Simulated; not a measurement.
A calculation on skutterudite CoSb₃ returned lattice constant a 9.020 Å, bulk modulus 95.9 GPa, cohesive energy 3.50 eV/atom, band gap 0.48 eV, formation enthalpy -0.159 eV/atom.

For reference: lattice constant a 9.037 Å (measured, room temperature, no zero-point or thermal correction; as tabulated in Alexeev et al. (2016), arXiv:1601.07731); bulk modulus 95 ± 5 GPa (measured, room temperature, not corrected to a static lattice, our sources range from 85.0 to 95.0; as tabulated in Alexeev et al. (2016), arXiv:1601.07731); formation enthalpy -0.17 eV/atom (measured, 298 K, no zero-point or thermal correction; as tabulated in Zhang et al. (2018), doi:10.1038/s41524-018-0065-z).

Which level of theory produced these numbers?
A) r²SCAN+rVV10
B) revPBE
C) PBE-D3(BJ)
D) PBE-D4

A, r²SCAN+rVV10

The others give: PBE-D3(BJ) 9.003 Å, 94.2 GPa, 3.94 eV/atom, 0.26 eV, -0.209 eV/atom; PBE-D4 9.005 Å, 94.5 GPa, 3.97 eV/atom, 0.26 eV, -0.212 eV/atom; revPBE 9.168 Å, 79.9 GPa, 3.01 eV/atom, 0.12 eV, -0.160 eV/atom.

Unless a cell is named, each level is at its own relaxed cell (PBE-D3(BJ) 22.80, PBE-D4 22.82, r²SCAN+rVV10 22.93, revPBE 24.08 Å³/atom).

Levels without +SOC have no spin–orbit coupling; where heavier elements are present it shifts gaps, mostly down, and can invert bands. Density-functional gaps are differences of (generalised) Kohn–Sham levels.

The crystal itself was run without spin with PBE-D3(BJ), PBE-D4, revPBE, r²SCAN+rVV10; a magnetic state was not tried in these runs.

Caveats: an element that serves as reference has a cell well above its measured volume (revPBE). The program's density-functional and Hartree–Fock values are scalar-relativistic unless marked +SOC, with PAW data made under PBE.
